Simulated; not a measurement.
## Ladder of methods for the band gap of fluorite BaF2

Reference value: 10.5 eV (measured, temperature not stated, no zero-point or thermal correction; as tabulated in Aguado et al. (1999), arXiv:cond-mat/9901145).

All levels are at the measured cell.

Question: Put these levels in order of the band gap that they give for fluorite BaF2, smallest first: G0W0@PBEsol+SOC, Hartree–Fock, PBE.

Answer: PBE (6.83 eV), G0W0@PBEsol+SOC (10.14 eV), Hartree–Fock (17.64 eV)

Differences against the reference: PBE -3.67 eV, Hartree–Fock +7.14 eV, G0W0@PBEsol+SOC -0.36 eV.

Semilocal Kohn–Sham gaps run low as a rule, and all computed gaps are for a static lattice, while measured ones hold electron–phonon shifts unless said otherwise. Spin–orbit coupling is included only where a level's name says +SOC; with heavier elements it mostly lowers gaps and can invert bands.  G0W0@PBEsol+SOC: the correction to the complete basis was taken at k points off the band edges. G0W0@PBEsol+SOC: spin–orbit coupling enters as the shift of the gap found with a semilocal functional. Values are at the measured cell. Cutoffs and k meshes differ between the levels. The program's density-functional and Hartree–Fock values are scalar-relativistic unless marked +SOC, with PAW data made under PBE.

Differences are worked out from the printed values.
